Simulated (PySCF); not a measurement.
# B3LYP/6-31G run of PH3 (SMILES P)

Aim: the vertical ionisation energy of PH3 at B3LYP/6-31G, from 2 runs. 

The calculation is run with PySCF 2.14.0.

5 further runs of the same task are left out: 5 set aside as unsound or not needed.

**What was measured.**

From NIST CCCBDB, for the gas: dipole moment 0.58 D.

The results are compared with them further down.

### 1 Starting point

PH3 has 4 atoms, charge 0, and is taken as a singlet. SMILES: `P`. The shape is that of a PBE0-D4/def2-TZVP optimisation.

Bond lengths: P1–H2 1.420 Å, P1–H3 1.420 Å, P1–H4 1.420 Å. Angles: H2–P1–H3 93.1°, H2–P1–H4 93.1°, H3–P1–H4 93.1°.

### 2 A single-point energy at B3LYP/6-31G

The input, job.py:

```python
from pyscf import gto, dft

system = gto.M(
    atom='P 0.346000 -0.326500 -0.332800; H 0.630900 -0.034000 1.027000; H -1.005500 -0.663000 -0.057200; H 0.028700 1.023500 -0.636900',
    basis='6-31g',
    max_memory=1860,
    spin=0,
    verbose=3,
)

mf = dft.RKS(system, xc='b3lyp')
mf.grids.level = 5
mf.conv_tol = 1e-10
mf.kernel()
if not mf.converged:
    mf = mf.newton().run(mf.mo_coeff, mf.mo_occ)

energy = mf.e_tot
print('E(%s) = %.9f' % ('B3LYP', energy))
```

Command:

```bash
$ OMP_NUM_THREADS=1 python job.py
```

Log:

```text
converged SCF energy = -343.102645784018
E(B3LYP) = -343.102645784
```

Run time: 2.8 s. Hardware: 1 thread of Arm Neoverse N1, shared host; peak memory 0.18 GiB.

### 3 The doublet cation

The input, input.py:

```python
from pyscf import gto, dft

mol = gto.Mole()
mol.atom = '''
P      0.346000    -0.326500    -0.332800
H      0.630900    -0.034000     1.027000
H     -1.005500    -0.663000    -0.057200
H      0.028700     1.023500    -0.636900
'''
mol.charge = 1
mol.basis = '6-31g'
mol.spin = 1
mol.verbose = 3
mol.max_memory = 1860
mol.build()

myscf = dft.UKS(mol)
myscf.xc = 'b3lyp'
myscf.conv_tol = 1e-10
myscf.grids.level = 5
myscf.kernel()
if not myscf.converged:
    myscf = myscf.newton().run(myscf.mo_coeff, myscf.mo_occ)

energy = myscf.e_tot
print('E(%s) = %.9f' % ('B3LYP', energy))
```

Command:

```bash
$ OMP_NUM_THREADS=1 python input.py
```

Log:

```text
converged SCF energy = -342.717034991581  <S^2> = 0.75084578  2S+1 = 2.0008456
E(B3LYP) = -342.717034992
```

Wall time 4.5 s (1 thread of Arm Neoverse N1, shared host); peak memory 0.19 GiB.

### 4 Results

At B3LYP/6-31G:

| quantity | value |
| --- | --- |
| singlet PH3: total energy | -343.10265 Eh |
| singlet PH3: dipole moment | 1.40 D |
| singlet PH3: HOMO energy | -7.38 eV |
| singlet PH3: LUMO energy | 1.10 eV |
| singlet PH3: HOMO–LUMO gap | 8.48 eV |
| doublet cation: total energy | -342.71703 Eh |
| doublet cation: HOMO energy (highest over α and β) | -17.35 eV |
| doublet cation: LUMO energy (lowest over α and β) | -13.53 eV |
| doublet cation: ⟨S²⟩ | 0.751 |
| vertical ionisation energy (to the doublet cation) | 10.493 eV |

In words: Removing an electron at fixed nuclei costs 10.49 eV (242 kcal/mol). The negative HOMO energy of the first species, 7.38 eV, lies 3.11 eV below that difference. At B3LYP/6-31G: Experiment gives 0.58 D for the dipole moment (NIST CCCBDB), so the computed value is 0.82 D (141 %) too high. Mulliken charges (doublet cation) run from +0.15 on H2 to +0.54 on P1; they depend strongly on the basis.
